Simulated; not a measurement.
# C3H6O: geometry and frequencies at several levels

Aim: geometry and frequencies at several levels, for C3H6O, with the cost of each level.

Computed with an electronic-structure code (the levels named in each step, unless a step's input says otherwise).

## Step 1: Starting point

Bond lengths: C1–C2 1.320 Å, C2–C3 1.502 Å, C3–O4 1.404 Å, C1–H5 1.076 Å, C1–H6 1.078 Å, C2–H7 1.082 Å, C3–H8 1.096 Å, C3–H9 1.104 Å, O4–H10 0.964 Å. Angles: C1–C2–C3 124.9°, C1–C2–H7 121.2°, C3–C2–H7 114.0°, C2–C1–H5 121.9°, C2–C1–H6 121.8°, H5–C1–H6 116.3°, C2–C3–O4 115.0°, C2–C3–H8 109.3°, C2–C3–H9 108.6°, O4–C3–H8 105.7°, O4–C3–H9 110.5°, H8–C3–H9 107.5°, C3–O4–H10 108.3°.

Structure file:

```xyz
10

C     1.4514    0.6659   -0.1587
C     0.8177   -0.4820   -0.3092
C    -0.6280   -0.7152    0.0231
O    -1.3415    0.4329    0.4042
H     2.4891    0.7807   -0.4179
H     0.9624    1.5350    0.2505
H     1.3242   -1.3534   -0.7014
H    -0.6984   -1.4038    0.8722
H    -1.1140   -1.2028   -0.8397
H    -1.2248    1.1026   -0.2792
```

## Step 2: A rough first relaxation, PBE-D4/def2-SVP

input.yaml

```yaml
crystal:
  periodic: [false, false, false]
  atoms:
    - { symbol: C, position_ang: [1.45136, 0.66588, -0.15874] }
    - { symbol: C, position_ang: [0.81774, -0.48196, -0.30916] }
    - { symbol: C, position_ang: [-0.62802, -0.71516, 0.02309] }
    - { symbol: O, position_ang: [-1.34148, 0.43293, 0.4042] }
    - { symbol: H, position_ang: [2.4891, 0.78072, -0.41793] }
    - { symbol: H, position_ang: [0.96238, 1.535, 0.25046] }
    - { symbol: H, position_ang: [1.32419, -1.3534, -0.70138] }
    - { symbol: H, position_ang: [-0.69841, -1.40376, 0.87224] }
    - { symbol: H, position_ang: [-1.114, -1.20278, -0.83966] }
    - { symbol: H, position_ang: [-1.2248, 1.10257, -0.2792] }
basis:
  gaussian: { orbitals: def2-SVP }
hamiltonian:
  xc: pbe
  dispersion: d4
relax:
  f_tol: 0.03
  max_steps: 200
```

The run is started by

```
dft run input.yaml --threads 4 --pin off --max-ram 10240MiB --backend cpu --events-out ev --progress --plain --runs-dir out
```

After this run come: Relaxation, HF/STO-3G; Frequencies, HF/STO-3G; Relaxation, HF/6-31G*; Frequencies, HF/6-31G*; Relaxation, LDA/def2-SVP; Frequencies, LDA/def2-SVP; Relaxation, PBE-D4/def2-SVP; Frequencies, PBE-D4/def2-SVP.

Q: Predict the outcome of this session. Wanted: C1–C2 at PBE-D4/def2-SVP; C2–C3 at PBE-D4/def2-SVP; C3–O4 at PBE-D4/def2-SVP; frequencies at PBE-D4/def2-SVP.

As calculated:

| quantity | value |
| --- | --- |
| C1–C2 at PBE-D4/def2-SVP | 1.344 Å |
| C2–C3 at PBE-D4/def2-SVP | 1.507 Å |
| C3–O4 at PBE-D4/def2-SVP | 1.410 Å |
| frequencies at PBE-D4/def2-SVP | 201 to 3685 cm⁻¹ |

The C–C distance spreads over 0.036 Å, from HF/STO-3G (shortest) to PBE-D4/def2-SVP. A measured dipole moment of C3H6O is 1.6 D (NIST CCCBDB Release 22 (SRD 101), experimental dipoles); the calculated 1.37 D misses it by -14.4 %. That is PBE-D4/def2-SVP. No mode is imaginary, so the geometry is a minimum.

**Sources of the measured values.**

NIST CCCBDB Release 22 (SRD 101), experimental dipoles reports, for the gas of C3H6O: dipole moment 1.6 D.

Run times: 9 timed runs behind this (inputs of 10 atoms) needed 7.5 to 47 s of wall time each (median 17 s), on 4 threads of Intel Xeon at 2.5 GHz (Skylake/Cascade Lake). Of these: PBE-D4/def2-SVP relaxation, 7.5 s; LDA/def2-SVP relaxation, 12 s; LDA/def2-SVP vibrational analysis, 35 s; PBE-D4/def2-SVP vibrational analysis, 47 s. The times give a sense of scale, and aren't a controlled comparison. The hosts were shared, and the program was a development build.
